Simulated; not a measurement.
**SiPH3 (triplet): PBE, r2SCAN, PBE0, B3LYP, wB97M-V, B2PLYP over vertical spin and charge gaps, cc-pVTZ**

Aim: run SiPH3 (triplet) with these functionals over vertical spin and charge gaps, and hold them against the top wave-function level at the same points.

The runs use an electronic-structure code, Gaussian basis; cc-pVTZ, all electrons in the functionals, frozen cores in the correlation of double hybrids and RPA.

The runs, in order: PBE, r2SCAN, PBE0, B3LYP, wB97M-V, B2PLYP, at charge 0, triplet; charge 0, singlet; charge 0, quintet; charge 1, doublet; charge 1, quartet.

9 further runs of the same task are left out: 3 for a known fault of the program, 6 set aside as unsound or not needed.

## (1) The system

The geometry is a PBE0/def2-TZVP stationary point (not a proven minimum).

5 atoms, charge 0, spin multiplicity 3.

Atoms are counted from 1 here; the program's logs count them from 0.

Bond lengths: Si1–P2 2.245 Å, Si1–H3 1.489 Å, Si1–H4 1.489 Å, Si1–H5 1.489 Å. Angles: P2–Si1–H3 110.2°, P2–Si1–H4 110.2°, P2–Si1–H5 110.2°, H3–Si1–H4 108.7°, H3–Si1–H5 108.7°, H4–Si1–H5 108.7°.

No dispersion term is added; wB97M-V holds VV10 nonlocal correlation. B3LYP takes the VWN-RPA correlation.

The geometry shown and the zero of energy belong to the point charge 0, triplet. The yardstick, UCCSDT(Q), and other wave-function levels (R restricted, U unrestricted, valence and pair active spaces) come from earlier runs.

## (2) PBE, charge 0, triplet

Input file in.yaml:

```yaml
crystal:
  periodic: [false, false, false]
  atoms:
    - {symbol: Si, position_ang: [-1.095022, -0.008048, 0.002339]}
    - {symbol: P, position_ang: [1.149978, 0.008452, -0.002457]}
    - {symbol: H, position_ang: [-1.619119, 1.385319, 0.005761]}
    - {symbol: H, position_ang: [-1.601124, -0.712390, 1.212266]}
    - {symbol: H, position_ang: [-1.606323, -0.708402, -1.207717]}
basis:
  gaussian: {orbitals: cc-pVTZ}
magnetization: {spin_polarized: true, initial_magnetization: 2}
hamiltonian: {xc: {name: PBE}}
output: {orbitals: {seedname: orbitals}}
```

Run with:

```bash
> dft run in.yaml --threads 2 --pin off --events-out ev --progress --plain --max-ram 24576MiB --backend cuda --devices 0, --max-vram 18GiB
```

Standard output, cut to the lines that bear on the results:

```text
Functional definition: PBE
  name "PBE"
  cite "Perdew, Burke & Ernzerhof, Phys. Rev. Lett. 77, 3865 (1996) doi:10.1103/PhysRevLett.77.3865"
  parent pbe
[...]
720 factors; their error is unknown
[...]
mean field -17205.44171226 eV, -632.2883206582 hartree, gradient 2.7e-5 eV, S^2 2.006050; 0 other end points of the search recorded, 0 dependent functions left out
reference -17205.44174785 eV, -632.2883219663 hartree; 17, 15 occupied and 93, 95 virtual orbitals, 720 factors
Total energy: -17205.44174785 eV, -632.2883219663 hartree
```

Wall time 5.5 s (1 × H100 (card shared with other runs) with 2 threads of AMD EPYC 7R13, shared host); peak host memory 0.76 GiB.

From the report: ⟨S²⟩ of the determinant 2.006 (pure triplet: 2.00).

## (3) PBE, charge 0, singlet

Edit in.yaml of step 2 so:

```diff
@@ -10,3 +10,3 @@
   gaussian: {orbitals: cc-pVTZ}
-magnetization: {spin_polarized: true, initial_magnetization: 2}
+magnetization: {spin_polarized: true, initial_magnetization: 0}
 hamiltonian: {xc: {name: PBE}}
```

Run with:

```bash
> dft run in.yaml --threads 1 --pin off --events-out ev --progress --plain --max-ram 4096MiB --backend cpu
```

Standard output, cut to the lines that bear on the results:

```text
Functional definition: PBE
  name "PBE"
  cite "Perdew, Burke & Ernzerhof, Phys. Rev. Lett. 77, 3865 (1996) doi:10.1103/PhysRevLett.77.3865"
  parent pbe
[...]
720 factors; their error is unknown
[...]
mean field -17205.13548750 eV, -632.2770671060 hartree, gradient 2.7e-6 eV, S^2 1.009265; 9 other end points of the search recorded, 0 dependent functions left out
reference -17205.13552249 eV, -632.2770683918 hartree; 16, 16 occupied and 94, 94 virtual orbitals, 720 factors
Total energy: -17205.13552249 eV, -632.2770683918 hartree
```

It took 24 s on 1 thread of AMD EPYC 7R13, shared host.

From the report: ⟨S²⟩ of the determinant 1.009 (pure singlet: 0.00). The determinant is far from a pure spin state, so its energy mixes those of several spin states (harmless only where they are near-degenerate, as at dissociation).

From charge 0, triplet: +29.5 kJ/mol.

## (4) PBE, charge 0, quintet

Edit in.yaml of step 3 so:

```diff
@@ -10,3 +10,3 @@
   gaussian: {orbitals: cc-pVTZ}
-magnetization: {spin_polarized: true, initial_magnetization: 0}
+magnetization: {spin_polarized: true, initial_magnetization: 4}
 hamiltonian: {xc: {name: PBE}}
```

Run with:

```bash
> dft run in.yaml --threads 2 --pin off --events-out ev --progress --plain --max-ram 24576MiB --backend cuda --devices 0, --max-vram 18GiB
```

Standard output, cut to the lines that bear on the results:

```text
Functional definition: PBE
  name "PBE"
  cite "Perdew, Burke & Ernzerhof, Phys. Rev. Lett. 77, 3865 (1996) doi:10.1103/PhysRevLett.77.3865"
  parent pbe
[...]
720 factors; their error is unknown
[...]
mean field -17199.61129974 eV, -632.0740569502 hartree, gradient 1.6e-5 eV, S^2 6.002043; 5 other end points of the search recorded, 0 dependent functions left out
reference -17199.61133638 eV, -632.0740582967 hartree; 18, 14 occupied and 92, 96 virtual orbitals, 720 factors
Total energy: -17199.61133638 eV, -632.0740582967 hartree
```

Wall time 4.9 s (1 × H100 (card shared with other runs) with 2 threads of AMD EPYC 7R13, shared host); peak host memory 0.77 GiB.

From the report: ⟨S²⟩ of the determinant 6.002 (pure quintet: 6.00).

From charge 0, triplet: +562.5 kJ/mol.

## (5) PBE, charge 1, doublet

Edit in.yaml of step 4 so:

```diff
@@ -10,3 +10,4 @@
   gaussian: {orbitals: cc-pVTZ}
-magnetization: {spin_polarized: true, initial_magnetization: 4}
+total_charge: 1
+magnetization: {spin_polarized: true, initial_magnetization: 1}
 hamiltonian: {xc: {name: PBE}}
```

Same command.

Standard output, cut to the lines that bear on the results:

```text
Functional definition: PBE
  name "PBE"
  cite "Perdew, Burke & Ernzerhof, Phys. Rev. Lett. 77, 3865 (1996) doi:10.1103/PhysRevLett.77.3865"
  parent pbe
[...]
720 factors; their error is unknown
[...]
mean field -17195.96368772 eV, -631.9400096809 hartree, gradient 3.3e-6 eV, S^2 0.762008; 11 other end points of the search recorded, 0 dependent functions left out
reference -17195.96372260 eV, -631.9400109626 hartree; 16, 15 occupied and 94, 95 virtual orbitals, 720 factors
Total energy: -17195.96372260 eV, -631.9400109626 hartree
```

Run time: 20 s. Hardware: 1 × H100 (card shared with other runs) with 2 threads of AMD EPYC 7R13, shared host; peak host memory 0.77 GiB.

From the report: ⟨S²⟩ of the determinant 0.762 (pure doublet: 0.75).

From charge 0, triplet: +914.5 kJ/mol.

## (6) PBE, charge 1, quartet

Edit in.yaml of step 5 so:

```diff
@@ -11,3 +11,3 @@
 total_charge: 1
-magnetization: {spin_polarized: true, initial_magnetization: 1}
+magnetization: {spin_polarized: true, initial_magnetization: 3}
 hamiltonian: {xc: {name: PBE}}
```

The command is unchanged.

Standard output, cut to the lines that bear on the results:

```text
Functional definition: PBE
  name "PBE"
  cite "Perdew, Burke & Ernzerhof, Phys. Rev. Lett. 77, 3865 (1996) doi:10.1103/PhysRevLett.77.3865"
  parent pbe
[...]
720 factors; their error is unknown
[...]
mean field -17195.40907678 eV, -631.9196281048 hartree, gradient 6.8e-5 eV, S^2 3.751931; 4 other end points of the search recorded, 0 dependent functions left out
reference -17195.40911352 eV, -631.9196294550 hartree; 17, 14 occupied and 93, 96 virtual orbitals, 720 factors
Total energy: -17195.40911352 eV, -631.9196294550 hartree
```

It took 4.7 s on 1 × H100 (card shared with other runs) with 2 threads of AMD EPYC 7R13, shared host; peak host memory 0.77 GiB.

From the report: ⟨S²⟩ of the determinant 3.752 (pure quartet: 3.75).

From charge 0, triplet: +968.0 kJ/mol.

## (7) r2SCAN, charge 0, triplet

Edit in.yaml of step 6 so:

```diff
@@ -10,5 +10,4 @@
   gaussian: {orbitals: cc-pVTZ}
-total_charge: 1
-magnetization: {spin_polarized: true, initial_magnetization: 3}
-hamiltonian: {xc: {name: PBE}}
-output: {orbitals: {seedname: orbitals}}
+magnetization: {spin_polarized: true, initial_magnetization: 2}
+hamiltonian: {xc: {name: r2SCAN}}
+output: {forces: true}
```

The command is unchanged.

Standard output:

```text
Functional definition: r2SCAN
  name "r2SCAN"
  cite "Furness, Kaplan, Ning, Perdew & Sun, J. Phys. Chem. Lett. 11, 8208 (2020) doi:10.1021/acs.jpclett.0c02405"
  cite "Furness, Kaplan, Ning, Perdew & Sun, J. Phys. Chem. Lett. 11, 9248 (2020) doi:10.1021/acs.jpclett.0c03077"
  parent r2scan
  parameter k0 = 0.174
  parameter k1 = 0.065
  parameter a1 = 4.9479
  exchange = r2scan_x(k0 = k0, k1 = k1, a1 = a1)
  correlation = r2scan_c
720 factors; their error is unknown
mean field evaluation 1: about -17211.8165 eV, gradient 9.7e0 eV
mean field evaluation 2: about -17212.0050 eV, gradient 8.6e0 eV
mean field evaluation 4: about -17212.6492 eV, gradient 3.9e-1 eV
mean field evaluation 8: about -17212.6175 eV, gradient 1.2e-1 eV
mean field evaluation 16: about -17212.6175 eV, gradient 3.2e-5 eV
mean field -17212.61754835 eV, -632.5520277708 hartree, gradient 3.2e-5 eV, S^2 2.011906; 0 other end points of the search recorded, 0 dependent functions left out
the calculation of the forces begins
reference -17212.61756019 eV, -632.5520282057 hartree; 17, 15 occupied and 93, 95 virtual orbitals, 720 factors
Total energy: -17212.61756019 eV, -632.5520282057 hartree
Atom 0 at    -1.095022    -0.008048     0.002339 Å, force     0.004020    -0.000010    -0.000009 eV/Å
Atom 1 at     1.149978     0.008452    -0.002457 Å, force     0.053994     0.000377    -0.000115 eV/Å
Atom 2 at    -1.619119     1.385319     0.005761 Å, force    -0.019536     0.021984     0.000078 eV/Å
Atom 3 at    -1.601124    -0.712390     1.212266 Å, force    -0.019198    -0.011207     0.019170 eV/Å
Atom 4 at    -1.606323    -0.708402    -1.207717 Å, force    -0.019280    -0.011144    -0.019124 eV/Å
Dipole moment:    -0.123342    -0.000910     0.000263 e Å
```

Run time: 2.8 s. Hardware: 1 × H100 (card shared with other runs) with 2 threads of AMD EPYC 7R13, shared host; peak host memory 0.79 GiB.

From the report: ⟨S²⟩ of the determinant 2.012 (pure triplet: 2.00).

## (8) r2SCAN, charge 0, singlet

Edit in.yaml of step 7 so:

```diff
@@ -10,4 +10,3 @@
   gaussian: {orbitals: cc-pVTZ}
-magnetization: {spin_polarized: true, initial_magnetization: 2}
+magnetization: {spin_polarized: true, initial_magnetization: 0}
 hamiltonian: {xc: {name: r2SCAN}}
-output: {forces: true}
```

Run with:

```bash
> dft run in.yaml --threads 1 --pin off --events-out ev --progress --plain --max-ram 4096MiB --backend cpu
```

Standard output, cut to the lines that bear on the results:

```text
Functional definition: r2SCAN
  name "r2SCAN"
  cite "Furness, Kaplan, Ning, Perdew & Sun, J. Phys. Chem. Lett. 11, 8208 (2020) doi:10.1021/acs.jpclett.0c02405"
  cite "Furness, Kaplan, Ning, Perdew & Sun, J. Phys. Chem. Lett. 11, 9248 (2020) doi:10.1021/acs.jpclett.0c03077"
  parent r2scan
[...]
720 factors; their error is unknown
[...]
mean field -17212.35385022 eV, -632.5423370431 hartree, gradient 2.4e-6 eV, S^2 1.018937; 14 other end points of the search recorded, 0 dependent functions left out
reference -17212.35386189 eV, -632.5423374720 hartree; 16, 16 occupied and 94, 94 virtual orbitals, 720 factors
Total energy: -17212.35386189 eV, -632.5423374720 hartree
```

It took 74 s on 1 thread of AMD EPYC 7R13, shared host; peak memory 0.29 GiB.

From the report: ⟨S²⟩ of the determinant 1.019 (pure singlet: 0.00). The determinant is far from a pure spin state, so its energy mixes those of several spin states (harmless only where they are near-degenerate, as at dissociation).

From charge 0, triplet: +25.4 kJ/mol.

## (9) r2SCAN, charge 0, quintet

Edit in.yaml of step 8 so:

```diff
@@ -10,3 +10,3 @@
   gaussian: {orbitals: cc-pVTZ}
-magnetization: {spin_polarized: true, initial_magnetization: 0}
+magnetization: {spin_polarized: true, initial_magnetization: 4}
 hamiltonian: {xc: {name: r2SCAN}}
```

Run with:

```bash
> dft run in.yaml --threads 2 --pin off --events-out ev --progress --plain --max-ram 24576MiB --backend cuda --devices 0, --max-vram 18GiB
```

Standard output, cut to the lines that bear on the results:

```text
Functional definition: r2SCAN
  name "r2SCAN"
  cite "Furness, Kaplan, Ning, Perdew & Sun, J. Phys. Chem. Lett. 11, 8208 (2020) doi:10.1021/acs.jpclett.0c02405"
  cite "Furness, Kaplan, Ning, Perdew & Sun, J. Phys. Chem. Lett. 11, 9248 (2020) doi:10.1021/acs.jpclett.0c03077"
  parent r2scan
[...]
720 factors; their error is unknown
[...]
mean field -17206.67182894 eV, -632.3335266125 hartree, gradient 5.6e-5 eV, S^2 6.004378; 6 other end points of the search recorded, 0 dependent functions left out
reference -17206.67184141 eV, -632.3335270707 hartree; 18, 14 occupied and 92, 96 virtual orbitals, 720 factors
Total energy: -17206.67184141 eV, -632.3335270707 hartree
```

Wall time 7 s (1 × H100 (card shared with other runs) with 2 threads of AMD EPYC 7R13, shared host); peak host memory 0.79 GiB.

From the report: ⟨S²⟩ of the determinant 6.004 (pure quintet: 6.00).

From charge 0, triplet: +573.7 kJ/mol.

## (10) r2SCAN, charge 1, doublet

Edit in.yaml of step 9 so:

```diff
@@ -10,3 +10,4 @@
   gaussian: {orbitals: cc-pVTZ}
-magnetization: {spin_polarized: true, initial_magnetization: 4}
+total_charge: 1
+magnetization: {spin_polarized: true, initial_magnetization: 1}
 hamiltonian: {xc: {name: r2SCAN}}
```

The command is unchanged.

Standard output, cut to the lines that bear on the results:

```text
Functional definition: r2SCAN
  name "r2SCAN"
  cite "Furness, Kaplan, Ning, Perdew & Sun, J. Phys. Chem. Lett. 11, 8208 (2020) doi:10.1021/acs.jpclett.0c02405"
  cite "Furness, Kaplan, Ning, Perdew & Sun, J. Phys. Chem. Lett. 11, 9248 (2020) doi:10.1021/acs.jpclett.0c03077"
  parent r2scan
[...]
720 factors; their error is unknown
[...]
mean field -17202.90722431 eV, -632.1951799441 hartree, gradient 7.3e-6 eV, S^2 1.051041; 10 other end points of the search recorded, 0 dependent functions left out
reference -17202.90723665 eV, -632.1951803976 hartree; 16, 15 occupied and 94, 95 virtual orbitals, 720 factors
Total energy: -17202.90723665 eV, -632.1951803976 hartree
```

It took 29 s on 1 × H100 (card shared with other runs) with 2 threads of AMD EPYC 7R13, shared host; peak host memory 0.8 GiB.

From the report: ⟨S²⟩ of the determinant 1.051 (pure doublet: 0.75).

From charge 0, triplet: +936.9 kJ/mol.

## (11) r2SCAN, charge 1, quartet

Edit in.yaml of step 10 so:

```diff
@@ -11,3 +11,4 @@
 total_charge: 1
-magnetization: {spin_polarized: true, initial_magnetization: 1}
+magnetization: {spin_polarized: true, initial_magnetization: 3}
 hamiltonian: {xc: {name: r2SCAN}}
+output: {forces: true}
```

The command is unchanged.

Standard output:

```text
Functional definition: r2SCAN
  name "r2SCAN"
  cite "Furness, Kaplan, Ning, Perdew & Sun, J. Phys. Chem. Lett. 11, 8208 (2020) doi:10.1021/acs.jpclett.0c02405"
  cite "Furness, Kaplan, Ning, Perdew & Sun, J. Phys. Chem. Lett. 11, 9248 (2020) doi:10.1021/acs.jpclett.0c03077"
  parent r2scan
  parameter k0 = 0.174
  parameter k1 = 0.065
  parameter a1 = 4.9479
  exchange = r2scan_x(k0 = k0, k1 = k1, a1 = a1)
  correlation = r2scan_c
720 factors; their error is unknown
mean field evaluation 1: about -17200.6422 eV, gradient 1.5e1 eV
mean field evaluation 2: about -17192.6935 eV, gradient 2.9e1 eV
mean field evaluation 4: about -17202.5346 eV, gradient 2.1e0 eV
mean field evaluation 8: about -17202.5706 eV, gradient 6.8e-2 eV
mean field evaluation 16: about -17202.5390 eV, gradient 7.6e-5 eV
mean field evaluation 32: about -17200.2533 eV, gradient 1.0e-3 eV
mean field -17202.53903653 eV, -632.1816492927 hartree, gradient 7.6e-5 eV, S^2 3.754105; 4 other end points of the search recorded, 0 dependent functions left out
the calculation of the forces begins
reference -17202.53904922 eV, -632.1816497592 hartree; 17, 14 occupied and 93, 96 virtual orbitals, 720 factors
Total energy: -17202.53904922 eV, -632.1816497592 hartree
Atom 0 at    -1.095022    -0.008048     0.002339 Å, force    -2.841082    -0.020728     0.006070 eV/Å
Atom 1 at     1.149978     0.008452    -0.002457 Å, force     0.945640     0.006848    -0.002020 eV/Å
Atom 2 at    -1.619119     1.385319     0.005761 Å, force     0.630265     0.201947    -0.001021 eV/Å
Atom 3 at    -1.601124    -0.712390     1.212266 Å, force     0.632956    -0.094315     0.169434 eV/Å
Atom 4 at    -1.606323    -0.708402    -1.207717 Å, force     0.632222    -0.093752    -0.172462 eV/Å
Dipole moment:     0.171589     0.001259    -0.000367 e Å
```

Run time: 9.5 s. Hardware: 1 × H100 (card shared with other runs) with 2 threads of AMD EPYC 7R13, shared host; peak host memory 0.8 GiB.

From the report: ⟨S²⟩ of the determinant 3.754 (pure quartet: 3.75).

From charge 0, triplet: +972.4 kJ/mol.

## (12) PBE0, charge 0, triplet

Edit in.yaml of step 11 so:

```diff
@@ -10,5 +10,4 @@
   gaussian: {orbitals: cc-pVTZ}
-total_charge: 1
-magnetization: {spin_polarized: true, initial_magnetization: 3}
-hamiltonian: {xc: {name: r2SCAN}}
-output: {forces: true}
+magnetization: {spin_polarized: true, initial_magnetization: 2}
+hamiltonian: {xc: {name: PBE0}}
+output: {forces: true, orbitals: {seedname: orbitals}}
```

Same command.

Standard output, cut to the lines that bear on the results:

```text
Functional definition: PBE0
  name "PBE0"
  cite "Adamo & Barone, J. Chem. Phys. 110, 6158 (1999) doi:10.1063/1.478522"
  cite "Perdew, Burke & Ernzerhof, Phys. Rev. Lett. 77, 3865 (1996) doi:10.1103/PhysRevLett.77.3865"
  parent pbe
[...]
748 factors; their error is unknown
[...]
mean field -17207.17790617 eV, -632.3521246078 hartree, gradient 3.4e-5 eV, S^2 2.008218; 0 other end points of the search recorded, 0 dependent functions left out
[...]
Atom 1 at     1.149978     0.008452    -0.002457 Å, force     0.081019     0.000593    -0.000173 eV/Å
Atom 2 at    -1.619119     1.385319     0.005761 Å, force    -0.015997     0.042858     0.000105 eV/Å
Atom 3 at    -1.601124    -0.712390     1.212266 Å, force    -0.015444    -0.021668     0.037218 eV/Å
Atom 4 at    -1.606323    -0.708402    -1.207717 Å, force    -0.015604    -0.021545    -0.037223 eV/Å
Dipole moment:    -0.113559    -0.000834     0.000243 e Å
```

Wall time 3.3 s (1 × H100 (card shared with other runs) with 2 threads of AMD EPYC 7R13, shared host); peak host memory 0.8 GiB.

From the report: ⟨S²⟩ of the determinant 2.008 (pure triplet: 2.00).

## (13) PBE0, charge 0, singlet

Edit in.yaml of step 12 so:

```diff
@@ -10,4 +10,4 @@
   gaussian: {orbitals: cc-pVTZ}
-magnetization: {spin_polarized: true, initial_magnetization: 2}
+magnetization: {spin_polarized: true, initial_magnetization: 0}
 hamiltonian: {xc: {name: PBE0}}
-output: {forces: true, orbitals: {seedname: orbitals}}
+output: {orbitals: {seedname: orbitals}}
```

Run with:

```bash
> dft run in.yaml --threads 1 --pin off --events-out ev --progress --plain --max-ram 4096MiB --backend cpu
```

Standard output, cut to the lines that bear on the results:

```text
Functional definition: PBE0
  name "PBE0"
  cite "Adamo & Barone, J. Chem. Phys. 110, 6158 (1999) doi:10.1063/1.478522"
  cite "Perdew, Burke & Ernzerhof, Phys. Rev. Lett. 77, 3865 (1996) doi:10.1103/PhysRevLett.77.3865"
  parent pbe
[...]
748 factors; their error is unknown
[...]
mean field -17206.85719009 eV, -632.3403385091 hartree, gradient 7.1e-6 eV, S^2 1.013129; 7 other end points of the search recorded, 0 dependent functions left out
reference -17206.85721648 eV, -632.3403394789 hartree; 16, 16 occupied and 94, 94 virtual orbitals, 748 factors
Total energy: -17206.85721648 eV, -632.3403394789 hartree
```

It took 26 s on 1 thread of AMD EPYC 7R13, shared host; peak memory 0.32 GiB.

From the report: ⟨S²⟩ of the determinant 1.013 (pure singlet: 0.00). The determinant is far from a pure spin state, so its energy mixes those of several spin states (harmless only where they are near-degenerate, as at dissociation).

From charge 0, triplet: +30.9 kJ/mol.

## (14) PBE0, charge 0, quintet

Edit in.yaml of step 13 so:

```diff
@@ -10,3 +10,3 @@
   gaussian: {orbitals: cc-pVTZ}
-magnetization: {spin_polarized: true, initial_magnetization: 0}
+magnetization: {spin_polarized: true, initial_magnetization: 4}
 hamiltonian: {xc: {name: PBE0}}
```

Run with:

```bash
> dft run in.yaml --threads 2 --pin off --events-out ev --progress --plain --max-ram 24576MiB --backend cuda --devices 0, --max-vram 18GiB
```

Standard output, cut to the lines that bear on the results:

```text
Functional definition: PBE0
  name "PBE0"
  cite "Adamo & Barone, J. Chem. Phys. 110, 6158 (1999) doi:10.1063/1.478522"
  cite "Perdew, Burke & Ernzerhof, Phys. Rev. Lett. 77, 3865 (1996) doi:10.1103/PhysRevLett.77.3865"
  parent pbe
[...]
748 factors; their error is unknown
[...]
mean field -17201.19897167 eV, -632.1324028175 hartree, gradient 7.2e-5 eV, S^2 6.002556; 2 other end points of the search recorded, 0 dependent functions left out
reference -17201.19899938 eV, -632.1324038358 hartree; 18, 14 occupied and 92, 96 virtual orbitals, 748 factors
Total energy: -17201.19899938 eV, -632.1324038358 hartree
```

It took 3.4 s on 1 × H100 (card shared with other runs) with 2 threads of AMD EPYC 7R13, shared host; peak host memory 0.78 GiB.

From the report: ⟨S²⟩ of the determinant 6.003 (pure quintet: 6.00).

From charge 0, triplet: +576.9 kJ/mol.

(Part 1 of 3 ends here.)
